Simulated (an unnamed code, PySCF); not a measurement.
## Zinc-blende AlAs, lattice parameter a

Reference value: 5.649 Å (measured, static lattice: zero-point anharmonic expansion removed; as tabulated in Mejia-Rodriguez and Trickey (2018), arXiv:1807.09216).

Question: Which of these levels comes closest to the reference?
A. CCSD (PySCF)
B. PBE (unnamed code)
C. Hartree–Fock (unnamed code)

Answer: A, CCSD (PySCF)

| level (code) | value (Å) | error (%) |
|---|---|---|
| LDA (unnamed code) | 5.629 | -0.35 |
| PBE (unnamed code) | 5.728 | +1.40 |
| Hartree–Fock (unnamed code) | 5.745 | +1.70 |
| CCSD (PySCF) | 5.644 ± 0.02 | -0.09 |

Closest by the printed values: CCSD (-0.09 %), though its bar of 0.02 Å leaves the order of CCSD and LDA open. Farthest off among them: Hartree–Fock (+1.70 %). Within 2 %: LDA, PBE, Hartree–Fock, CCSD.

A ± on a computed value is a rough bar: the spread of its extrapolation, a floor set from checks against published values, or a statistical error. Cutoffs and k meshes differ between the levels. The unnamed code's density-functional and Hartree–Fock values are scalar-relativistic unless marked +SOC, with PAW data made under PBE.

Differences are worked out from the printed values.
